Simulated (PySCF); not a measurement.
C$_{2}$H$_{3}$O$_{2}$, charge -1, singlet, at the geometry of the source list (in this run its highest filled SCF level lies above zero, so its values depend strongly on the basis, on diffuse functions most of all); REVPBE/cc-pVDZ in PySCF.

Here is a job for PySCF.
```python
from pyscf import gto, scf, dft

mol = gto.M(
    atom='''
C    -1.055288   -0.067338    0.000000
O    -0.835098   -1.261681    0.000000
O    -0.124079    0.903369    0.000000
H    -2.052439    0.391126    0.000000
C     1.232820    0.413815    0.000000
H     1.417042   -0.189644    0.889397
H     1.417042   -0.189644   -0.889397
''',
    basis='cc-pvdz',
    charge=-1,
    spin=0,
    verbose=4,
)

mf = dft.RKS(mol)
mf.xc = 'revpbe'
mf.kernel()
```

Q: Write the output that PySCF gives for this input, abridged.

A: 
```
PySCF version 2.14.0

[INPUT] verbose = 4
[INPUT] num. atoms = 7
[INPUT] num. electrons = 32
[INPUT] charge = -1
[INPUT] spin (= nelec alpha-beta = 2S) = 0
[INPUT] symmetry False subgroup None
[INPUT] Mole.unit = angstrom
[INPUT] Symbol           X                Y                Z      unit          X                Y                Z       unit  Magmom
[INPUT]  1 C     -1.055288000000  -0.067338000000   0.000000000000 AA   -1.994205302540  -0.127250377776   0.000000000000 Bohr   0.0
[INPUT]  2 O     -0.835098000000  -1.261681000000   0.000000000000 AA   -1.578106507172  -2.384231546567   0.000000000000 Bohr   0.0
[INPUT]  3 O     -0.124079000000   0.903369000000   0.000000000000 AA   -0.234475327810   1.707119999422   0.000000000000 Bohr   0.0
[INPUT]  4 H     -2.052439000000   0.391126000000   0.000000000000 AA   -3.878547597376   0.739121020197   0.000000000000 Bohr   0.0
[INPUT]  5 C      1.232820000000   0.413815000000   0.000000000000 AA    2.329692160886   0.781997016237   0.000000000000 Bohr   0.0
[INPUT]  6 H      1.417042000000  -0.189644000000   0.889397000000 AA    2.677821287006  -0.358375221167   1.680716746010 Bohr   0.0
[INPUT]  7 H      1.417042000000  -0.189644000000  -0.889397000000 AA    2.677821287006  -0.358375221167  -1.680716746010 Bohr   0.0

nuclear repulsion = 114.081714560255
number of shells = 29
number of NR pGTOs = 125
number of NR cGTOs = 71
basis = cc-pvdz
ecp = {}

******** <class 'pyscf.dft.rks.RKS'> ********
method = RKS
initial guess = minao
damping factor = 0
level_shift factor = 0
DIIS = <class 'pyscf.scf.diis.CDIIS'>
diis_start_cycle = 1
diis_space = 8
diis_damp = 0
SCF conv_tol = 1e-09
SCF conv_tol_grad = None
SCF max_cycles = 50
direct_scf = True
direct_scf_tol = 1e-13
XC library pyscf.dft.libxc version 7.1.2
    S. Lehtola, C. Steigemann, M. J. T. Oliveira, and M. A. L. Marques,  SoftwareX 7, 1–5 (2018)
XC functionals = revpbe
    Y. Zhang and W. Yang,  Phys. Rev. Lett. 80, 890 (1998)
    J. P. Perdew, K. Burke, and M. Ernzerhof,  Phys. Rev. Lett. 77, 3865 (1996)
    J. P. Perdew, K. Burke, and M. Ernzerhof,  Phys. Rev. Lett. 78, 1396 (1997)
radial grids:
    Treutler-Ahlrichs [JCP 102, 346 (1995); DOI:10.1063/1.469408] (M4) radial grids

becke partition: Becke, JCP 88, 2547 (1988); DOI:10.1063/1.454033
pruning grids: <function nwchem_prune>
grids dens level: 3
symmetrized grids: False
atomic radii adjust function: <function treutler_atomic_radii_adjust>
small_rho_cutoff = 0
Set gradient conv threshold to 3.16228e-05
Initial guess from minao.
tot grids = 85824
init E= -228.738483567717
  HOMO = -0.215210406923518  LUMO = -0.0895801013199109  gap/eV = 3.41857
cycle= 1 E= -228.094772839232  delta_E= 0.644  |g|= 1.02  |ddm|= 2.65
  HOMO = 0.212667540391433  LUMO = 0.269658654773044  gap/eV = 1.55081
cycle= 2 E= -225.90348795178  delta_E= 2.19  |g|= 2.68  |ddm|= 14.9
  HOMO = 0.0706968287609899  LUMO = 0.235809922779915  gap/eV = 4.49296
cycle= 3 E= -228.25828890294  delta_E= -2.35  |g|= 0.498  |ddm|= 14.8
  HOMO = 0.130722278055941  LUMO = 0.179467159887182  gap/eV = 1.32642
cycle= 4 E= -228.320877979037  delta_E= -0.0626  |g|= 0.13  |ddm|= 0.619
  HOMO = 0.135860441900799  LUMO = 0.176392598860766  gap/eV = 1.10294
cycle= 5 E= -228.323303760579  delta_E= -0.00243  |g|= 0.112  |ddm|= 0.34
  HOMO = 0.140423259703729  LUMO = 0.181507987227555  gap/eV = 1.11797
cycle= 6 E= -228.324770276693  delta_E= -0.00147  |g|= 0.071  |ddm|= 0.117
  HOMO = 0.145624268660167  LUMO = 0.180214312961462  gap/eV = 0.94124
cycle= 7 E= -228.32582502128  delta_E= -0.00105  |g|= 0.0155  |ddm|= 0.0836
  HOMO = 0.143274087344808  LUMO = 0.178986480858346  gap/eV = 0.97178
cycle= 8 E= -228.32588598052  delta_E= -6.1e-05  |g|= 0.00217  |ddm|= 0.032
  HOMO = 0.143360817627036  LUMO = 0.179209639864905  gap/eV = 0.97550
cycle= 9 E= -228.325887090532  delta_E= -1.11e-06  |g|= 0.000378  |ddm|= 0.00256
  HOMO = 0.143388212356179  LUMO = 0.179174771621897  gap/eV = 0.97380
cycle= 10 E= -228.325887130053  delta_E= -3.95e-08  |g|= 5.3e-05  |ddm|= 0.000762
  HOMO = 0.143393146705908  LUMO = 0.179173334183204  gap/eV = 0.97363
cycle= 11 E= -228.325887130916  delta_E= -8.64e-10  |g|= 1.04e-05  |ddm|= 0.000168
  HOMO = 0.143391453898928  LUMO = 0.179175209990505  gap/eV = 0.97373
Extra cycle  E= -228.325887130867  delta_E= 4.9e-11  |g|= 1.76e-05  |ddm|= 4.45e-05
converged SCF energy = -228.325887130867
```
